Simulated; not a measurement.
EuO:
```xyz
2
Lattice="0.0000 2.4841 2.4841 2.4841 0.0000 2.4841 2.4841 2.4841 0.0000" Properties=species:S:1:pos:R:3 pbc="T T T"
O      0.0000     0.0000     0.0000
Eu     2.4841     2.4841     2.4841
```
Starting moments (μB, in the order of the atoms O Eu): -0.1 7.0.

Relaxed with PBEsol.

Which orbitals make up the states near the Fermi level in plane-wave PAW PBEsol?

Within 0.5 eV of the Fermi level: Eu 4f 94 %. Projections are on Löwdin-orthogonalised atomic valence shells; empty p or d shells of many metals are not among them.

Tabulate the density of states.

States/eV per cell of 2 atoms, in 0.25 eV bins, energy from the Fermi level.

| E (eV) | total | Eu 4f | O 2p | Eu 5d |
|---|---|---|---|---|
| -6.70 | 0.00 | 0.00 | 0.00 | 0.00 |
| -6.45 | 0.10 | 0.00 | 0.05 | 0.03 |
| -6.20 | 0.33 | 0.00 | 0.19 | 0.10 |
| -5.95 | 0.94 | 0.01 | 0.59 | 0.23 |
| -5.70 | 1.61 | 0.03 | 1.08 | 0.32 |
| -5.45 | 1.96 | 0.04 | 1.40 | 0.32 |
| -5.20 | 3.24 | 0.05 | 2.45 | 0.61 |
| -4.95 | 3.27 | 0.06 | 2.54 | 0.54 |
| -4.70 | 3.12 | 0.08 | 2.47 | 0.43 |
| -4.45 | 3.86 | 0.14 | 3.09 | 0.45 |
| -4.20 | 4.13 | 0.17 | 3.41 | 0.33 |
| -3.95 | 1.42 | 0.03 | 1.21 | 0.08 |
| -3.70 | 0.03 | 0.00 | 0.03 | 0.00 |
| -3.45 | 0.00 | 0.00 | 0.00 | 0.00 |
| -3.20 | 0.00 | 0.00 | 0.00 | 0.00 |
| -2.95 | 0.00 | 0.00 | 0.00 | 0.00 |
| -2.70 | 0.00 | 0.00 | 0.00 | 0.00 |
| -2.45 | 0.00 | 0.00 | 0.00 | 0.00 |
| -2.20 | 0.00 | 0.00 | 0.00 | 0.00 |
| -1.95 | 0.00 | 0.00 | 0.00 | 0.00 |
| -1.70 | 0.02 | 0.00 | 0.00 | 0.02 |
| -1.45 | 0.12 | 0.02 | 0.00 | 0.10 |
| -1.20 | 0.27 | 0.09 | 0.00 | 0.18 |
| -0.95 | 0.86 | 0.56 | 0.01 | 0.29 |
| -0.70 | 2.98 | 2.66 | 0.00 | 0.30 |
| -0.45 | 12.42 | 12.24 | 0.03 | 0.14 |
| -0.20 | 10.71 | 10.29 | 0.16 | 0.22 |
| 0.05 | 1.12 | 0.85 | 0.09 | 0.16 |
| 0.30 | 0.47 | 0.18 | 0.04 | 0.24 |
| 0.55 | 0.52 | 0.14 | 0.05 | 0.31 |
| 0.80 | 0.58 | 0.11 | 0.05 | 0.38 |
| 1.05 | 0.65 | 0.10 | 0.06 | 0.45 |
| 1.30 | 0.77 | 0.10 | 0.08 | 0.53 |
| 1.55 | 0.97 | 0.11 | 0.10 | 0.67 |
| 1.80 | 1.15 | 0.14 | 0.13 | 0.77 |
| 2.05 | 1.21 | 0.15 | 0.16 | 0.77 |
| 2.30 | 1.24 | 0.13 | 0.21 | 0.75 |
| 2.55 | 0.93 | 0.12 | 0.12 | 0.54 |
| 2.80 | 1.06 | 0.14 | 0.12 | 0.63 |
| 3.05 | 1.42 | 0.22 | 0.15 | 0.84 |
| 3.30 | 1.75 | 0.37 | 0.16 | 0.97 |
| 3.55 | 2.37 | 0.82 | 0.18 | 1.08 |
| 3.80 | 3.73 | 2.35 | 0.15 | 0.93 |
| 4.05 | 6.45 | 5.57 | 0.09 | 0.61 |
| 4.30 | 10.66 | 9.77 | 0.09 | 0.68 |
| 4.55 | 6.23 | 5.12 | 0.23 | 0.75 |
| 4.80 | 2.62 | 1.13 | 0.13 | 1.13 |

Space group Fm-3m (rock salt). The PBEsol relaxation kept the symmetry of its start. The final state is ferromagnetic, chosen from 3 collinear starts compared on coarse meshes (ties went to the first, and starts can fall back to one state), not a proven ground state. Textbook magnetic order: ferromagnetic. Caveat: open 4f shells can settle in a state that is not the lowest. No Hubbard U is applied. The measured gap is 1.12 eV (compiled measured gap; kind and temperature not stated; temperature not stated; sources disagree; as given in Manish Kothakonda, Aaron D. Kaplan, Eric B. Isaacs et al., ACS Materials Au (2022), arXiv:2208.02841), which this level misses. Spin–orbit coupling is left out wherever it is not named.

Potentials: the later of the program's two PAW sets.
